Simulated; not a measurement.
Rock-salt ScN was calculated with r²SCANh (PAW).

Settings: plane-wave cutoff 520 eV, 10×10×10 k mesh, Fermi–Dirac smearing 0.01 eV, scalar-relativistic PAW data made under PBE.

The cell has the measured lattice: a = b = c = 4.5010 Å, α = β = γ = 90.00°.

Task: Estimate the band gap, smallest direct gap on the k points sampled and Γ–Γ gap that the calculation returns.

Result: 
- band gap: 0.92 eV (on the SCF k mesh) (indirect)
- smallest direct gap on the k points sampled: 1.94 eV
- Γ–Γ gap: 3.56 eV

Measured, for comparison: band gap 0.9 ± 0.1 eV (temperature not stated, no zero-point or thermal correction, indirect Γ-X, our sources range from 0.90 to 1.30; as tabulated in Qteish et al. (2006), arXiv:cond-mat/0611435).

Note: cell and atoms aren't relaxed at this level (pressure -1.2 GPa).

Computed values are for the static lattice.

It cost roughly 80 core-seconds of CPU time.
